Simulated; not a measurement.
**C3H5FO2: one molecule under many settings**

Aim: run C3H5FO2 under a spread of inputs, and see what each costs and gives.

Computed with an electronic-structure code, Gaussian basis. Level: the settings change from run to run.

**1. The geometry**

The structure was relaxed beforehand with PBE0-D4 in a triple-zeta def2 set.

SMILES `O/C=C(/O)CF`, 11 atoms, charge 0, spin multiplicity 1.

Atoms are counted from 1 here; the program's logs count them from 0.

Bond lengths: O1–C2 1.357 Å, O1–H7 0.964 Å, C2–C3 1.332 Å, C2–H8 1.086 Å, C3–O4 1.372 Å, C3–C5 1.491 Å, O4–H9 0.961 Å, C5–F6 1.388 Å, C5–H10 1.095 Å, C5–H11 1.095 Å. Angles: C2–O1–H7 108.7°, O1–C2–C3 128.3°, O1–C2–H8 111.8°, C3–C2–H8 119.9°, C2–C3–O4 123.6°, C2–C3–C5 128.0°, O4–C3–C5 108.4°, C3–O4–H9 109.4°, C3–C5–F6 111.7°, C3–C5–H10 110.4°, C3–C5–H11 110.3°, F6–C5–H10 107.9°, F6–C5–H11 107.9°, H10–C5–H11 108.5°.

**2. BHLYP/def2-SVP**

Set apart from the defaults: density fitting with cc-pVTZ-jkfit.

in.yaml

```yaml
crystal:
  periodic: [false, false, false]
  atoms:
    - {symbol: O, position_ang: [-1.613398, -1.168884, -0.664101]}
    - {symbol: C, position_ang: [-0.681730, -0.996387, 0.306872]}
    - {symbol: C, position_ang: [0.261902, -0.060295, 0.389554]}
    - {symbol: O, position_ang: [1.159229, 0.024839, 1.424486]}
    - {symbol: C, position_ang: [0.543589, 1.046314, -0.569351]}
    - {symbol: F, position_ang: [-0.321001, 1.018500, -1.654362]}
    - {symbol: H, position_ang: [-1.493139, -0.484737, -1.332119]}
    - {symbol: H, position_ang: [-0.769357, -1.746186, 1.087858]}
    - {symbol: H, position_ang: [0.981452, -0.673812, 2.060131]}
    - {symbol: H, position_ang: [0.431632, 2.017162, -0.075652]}
    - {symbol: H, position_ang: [1.566121, 0.966483, -0.952516]}
basis:
  gaussian: {orbitals: def2-SVP, fitting: {mean_field: cc-pVTZ-jkfit}}
hamiltonian: {xc: {name: BHLYP}}
output: {forces: true}
```

Command:

```sh
dft run in.yaml --threads 4 --pin off --events-out ev --progress --plain --max-ram 10444MiB
```

The program printed, cut to the lines that bear on the results:

```text
Functional definition: BHLYP
  name "BHLYP"
  cite "Becke, J. Chem. Phys. 98, 1372 (1993) doi:10.1063/1.464304"
  cite "Becke, Phys. Rev. A 38, 3098 (1988) doi:10.1103/PhysRevA.38.3098"
  cite "Lee, Yang & Parr, Phys. Rev. B 37, 785 (1988) doi:10.1103/PhysRevB.37.785"
[...]
624 factors; integrals over basis functions are off by at most 1.3e-1 eV
[...]
mean field -9989.57760891 eV, -367.1102059486 hartree, gradient 4.8e-5 eV, S^2 0.000000; 0 other end points of the search recorded, 0 dependent functions left out
[...]
reference -9989.57774767 eV, -367.1102110481 hartree; 24, 24 occupied and 85, 85 virtual orbitals, 624 factors
Total energy: -9989.57774767 eV, -367.1102110481 hartree
Atom 0 at    -1.613398    -1.168884    -0.664101 Å, force     0.415080     0.403349     0.037556 eV/Å
Atom 1 at    -0.681730    -0.996387     0.306872 Å, force    -0.251862     0.005776    -0.309089 eV/Å
Atom 2 at     0.261902    -0.060295     0.389554 Å, force     0.202268    -0.025712     0.282804 eV/Å
Atom 3 at     1.159229     0.024839     1.424486 Å, force    -0.371580    -0.346841    -0.039412 eV/Å
Atom 4 at     0.543589     1.046314    -0.569351 Å, force    -0.270055     0.072015    -0.442593 eV/Å
Atom 5 at    -0.321001     1.018500    -1.654362 Å, force     0.203349    -0.089163     0.373538 eV/Å
Atom 6 at    -1.493139    -0.484737    -1.332119 Å, force    -0.070884    -0.243871     0.201513 eV/Å
Atom 7 at    -0.769357    -1.746186     1.087858 Å, force     0.017477    -0.014644     0.034363 eV/Å
Atom 8 at     0.981452    -0.673812     2.060131 Å, force     0.113930     0.278586    -0.203256 eV/Å
Atom 9 at     0.431632     2.017162    -0.075652 Å, force     0.027156    -0.039785     0.016025 eV/Å
Atom 10 at     1.566121     0.966483    -0.952516 Å, force    -0.014879     0.000290     0.048550 eV/Å
Dipole moment:     0.231541     0.042845     0.256424 e Å
```

Wall time 0.35 s (4 threads of AMD EPYC 9R45, shared host).

Largest force 0.580 eV/Å, dipole 1.67 D.

**3. PBE/x2c-TZVPPall**

Set apart from the defaults: D3(BJ) with three-body dispersion, the search for lower states set to off.

in.yaml, as its differences from that of step 2:

```diff
@@ -15,4 +15,4 @@
 basis:
-  gaussian: {orbitals: def2-SVP, fitting: {mean_field: cc-pVTZ-jkfit}}
-hamiltonian: {xc: {name: BHLYP}}
-output: {forces: true}
+  gaussian: {orbitals: x2c-TZVPPall}
+hamiltonian: {xc: {name: PBE}, dispersion: d3bjatm}
+scf: {lower_state_search: off}
```

Launched as before.

The program printed, cut to the lines that bear on the results:

```text
Functional definition: PBE
  name "PBE"
  cite "Perdew, Burke & Ernzerhof, Phys. Rev. Lett. 77, 3865 (1996) doi:10.1103/PhysRevLett.77.3865"
  parent pbe
[...]
1293 factors; their error is unknown
[...]
mean field -10002.23736683 eV, -367.5754434711 hartree, gradient 4.6e-6 eV, S^2 0.000000; 0 other end points of the search recorded, 0 dependent functions left out
reference -10002.23740495 eV, -367.5754448719 hartree; 24, 24 occupied and 232, 232 virtual orbitals, 1293 factors
Total energy: -10002.43880024 eV, -367.5828460124 hartree
Relativity: scalar
Checks for a lower state left out: stability, starts, cluster_reference, orbital_swaps, neighbouring_geometries, increment
```

Run time: 0.55 s. Hardware: 4 threads of AMD EPYC 9R45, shared host; peak memory 0.32 GiB.

**4. PBEsol/x2c-TZVPPall**

This run has the search for lower states set to light.

in.yaml, as its differences from that of step 3:

```diff
@@ -16,3 +16,4 @@
   gaussian: {orbitals: x2c-TZVPPall}
-hamiltonian: {xc: {name: PBE}, dispersion: d3bjatm}
-scf: {lower_state_search: off}
+hamiltonian: {xc: {name: PBEsol}}
+scf: {lower_state_search: light}
+output: {forces: true}
```

Launched as before.

The program printed, cut to the lines that bear on the results:

```text
Functional definition: PBEsol
  name "PBEsol"
  cite "Perdew et al., Phys. Rev. Lett. 100, 136406 (2008) doi:10.1103/PhysRevLett.100.136406"
  cite "Perdew, Burke & Ernzerhof, Phys. Rev. Lett. 77, 3865 (1996) doi:10.1103/PhysRevLett.77.3865"
  parent pbesol
[...]
1293 factors; their error is unknown
[...]
mean field -9967.19376647 eV, -366.2876149112 hartree, gradient 3.1e-5 eV, S^2 0.000000; 0 other end points of the search recorded, 0 dependent functions left out
[...]
reference -9967.19380422 eV, -366.2876162984 hartree; 24, 24 occupied and 232, 232 virtual orbitals, 1293 factors
Total energy: -9967.19380422 eV, -366.2876162984 hartree
Relativity: scalar
Atom 0 at    -1.613398    -1.168884    -0.664101 Å, force    -0.323260    -0.515795     0.206997 eV/Å
Atom 1 at    -0.681730    -0.996387     0.306872 Å, force    -0.234710    -0.116665    -0.147681 eV/Å
Atom 2 at     0.261902    -0.060295     0.389554 Å, force     0.285366     0.345532    -0.048895 eV/Å
Atom 3 at     1.159229     0.024839     1.424486 Å, force     0.318831     0.470779    -0.171463 eV/Å
Atom 4 at     0.543589     1.046314    -0.569351 Å, force    -0.118324    -0.264825     0.159957 eV/Å
Atom 5 at    -0.321001     1.018500    -1.654362 Å, force    -0.256380    -0.039836    -0.283616 eV/Å
Atom 6 at    -1.493139    -0.484737    -1.332119 Å, force     0.135450     0.483114    -0.407397 eV/Å
Atom 7 at    -0.769357    -1.746186     1.087858 Å, force    -0.022474    -0.252330     0.266579 eV/Å
Atom 8 at     0.981452    -0.673812     2.060131 Å, force    -0.127505    -0.429086     0.363526 eV/Å
Atom 9 at     0.431632     2.017162    -0.075652 Å, force    -0.015647     0.331540     0.175152 eV/Å
Atom 10 at     1.566121     0.966483    -0.952516 Å, force     0.358654    -0.012429    -0.113159 eV/Å
Dipole moment:     0.204680     0.047495     0.215330 e Å
```

Run time: 1.1 s. Hardware: 4 threads of AMD EPYC 9R45, shared host; peak memory 0.33 GiB.

Largest force 0.646 eV/Å, dipole 1.45 D.

**5. rPW86-PBE/cc-pVDZ**

in.yaml, as its differences from that of step 4:

```diff
@@ -15,5 +15,3 @@
 basis:
-  gaussian: {orbitals: x2c-TZVPPall}
-hamiltonian: {xc: {name: PBEsol}}
-scf: {lower_state_search: light}
-output: {forces: true}
+  gaussian: {orbitals: cc-pVDZ}
+hamiltonian: {xc: {name: rPW86-PBE}}
```

Launched as before.

The program printed:

```text
Functional definition: rPW86-PBE
  name "rPW86-PBE"
  cite "Murray, Lee & Langreth, J. Chem. Theory Comput. 5, 2754 (2009) doi:10.1021/ct900365q"
  cite "Perdew, Burke & Ernzerhof, Phys. Rev. Lett. 77, 3865 (1996) doi:10.1103/PhysRevLett.77.3865"
  parent pbe
  exchange = rpw86_x
  correlation = pbe_c
1236 factors; their error is unknown
mean field evaluation 1: about -10013.2142 eV, gradient 6.4e1 eV
mean field evaluation 2: about -10005.3487 eV, gradient 9.2e1 eV
mean field evaluation 4: about -10021.4320 eV, gradient 5.8e0 eV
mean field evaluation 8: about -10021.5041 eV, gradient 1.4e-1 eV
mean field evaluation 16: about -10021.4384 eV, gradient 1.8e-4 eV
mean field -10021.43844690 eV, -368.2810701485 hartree, gradient 1.2e-5 eV, S^2 0.000000; 0 other end points of the search recorded, 0 dependent functions left out
reference -10021.43853239 eV, -368.2810732903 hartree; 24, 24 occupied and 85, 85 virtual orbitals, 1236 factors
Total energy: -10021.43853239 eV, -368.2810732903 hartree
```

Run time: 0.8 s. Hardware: 4 threads of AMD EPYC 9R45, shared host.

**6. CAM-B3LYP/STO-3G**

This run has atoms shaken by 0.08 Å, a point charge of -1.00 e beside it, D3(BJ) dispersion.

in.yaml

```yaml
crystal:
  periodic: [false, false, false]
  atoms:
    - {symbol: O, position_ang: [-1.573299, -1.228262, -0.545972]}
    - {symbol: C, position_ang: [-0.791787, -0.971010, 0.478377]}
    - {symbol: C, position_ang: [0.347183, -0.112000, 0.225022]}
    - {symbol: O, position_ang: [1.135290, -0.184555, 1.280153]}
    - {symbol: C, position_ang: [0.643703, 1.148961, -0.498700]}
    - {symbol: F, position_ang: [-0.265469, 1.080224, -1.777314]}
    - {symbol: H, position_ang: [-1.596225, -0.510158, -1.343544]}
    - {symbol: H, position_ang: [-0.741821, -1.874182, 1.079585]}
    - {symbol: H, position_ang: [1.075421, -0.752724, 2.182126]}
    - {symbol: H, position_ang: [0.305202, 2.103890, -0.164741]}
    - {symbol: H, position_ang: [1.484490, 0.965132, -0.826322]}
basis:
  gaussian: {orbitals: STO-3G, point_charges: [{charge: -1.00, position_ang: [5.982, -0.085, -0.947]}]}
hamiltonian: {xc: {name: CAM-B3LYP}, dispersion: d3bj}
output: {forces: true}
```

Launched as before.

The program printed, cut to the lines that bear on the results:

```text
Functional definition: CAM-B3LYP
  name "CAM-B3LYP"
  cite "Yanai, Tew & Handy, Chem. Phys. Lett. 393, 51 (2004) doi:10.1016/j.cplett.2004.06.011"
  cite "Iikura, Tsuneda, Yanai & Hirao, J. Chem. Phys. 115, 3540 (2001) doi:10.1063/1.1383587"
  cite "Becke, Phys. Rev. A 38, 3098 (1988) doi:10.1103/PhysRevA.38.3098"
  cite "Lee, Yang & Parr, Phys. Rev. B 37, 785 (1988) doi:10.1103/PhysRevB.37.785"
  cite "Vosko, Wilk & Nusair, Can. J. Phys. 58, 1200 (1980) doi:10.1139/p80-159"
[...]
  # Exact exchange under (alpha + beta erf(omega r))/r, Becke's under what is left of 1/r.
[...]
507 factors; integrals over basis functions are off by at most 4.2e-5 eV
177 factors; integrals over basis functions are off by at most 1.6e-6 eV
[...]
mean field -9856.97461287 eV, -362.2371357256 hartree, gradient 8.9e-6 eV, S^2 0.000000; 0 other end points of the search recorded, 0 dependent functions left out
[...]
Atom 1 at    -0.791787    -0.971010     0.478377 Å, force     4.310274     4.247375    -1.986713 eV/Å
Atom 2 at     0.347183    -0.112000     0.225022 Å, force    -5.868054    -4.844731     4.392644 eV/Å
Atom 3 at     1.135290    -0.184555     1.280153 Å, force     7.199271     1.706992     5.949018 eV/Å
Atom 4 at     0.643703     1.148961    -0.498700 Å, force   -14.279626     0.009408    -2.808135 eV/Å
Atom 5 at    -0.265469     1.080224    -1.777314 Å, force     1.755243    -0.315225     2.669893 eV/Å
Atom 6 at    -1.596225    -0.510158    -1.343544 Å, force     1.158433    -0.662034     2.659855 eV/Å
Atom 7 at    -0.741821    -1.874182     1.079585 Å, force     0.448267    -0.104700     0.996401 eV/Å
Atom 8 at     1.075421    -0.752724     2.182126 Å, force    -1.537885     0.419757    -3.434630 eV/Å
Atom 9 at     0.305202     2.103890    -0.164741 Å, force     0.565473     1.366201     1.619847 eV/Å
Atom 10 at     1.484490     0.965132    -0.826322 Å, force    12.018236    -0.548512    -4.021503 eV/Å
Dipole moment:     0.214827     0.102725     0.212346 e Å
```

It took 0.3 s on 4 threads of AMD EPYC 9R45, shared host.

Largest force 14.553 eV/Å, dipole 1.53 D.

[end of part 1 of 2]
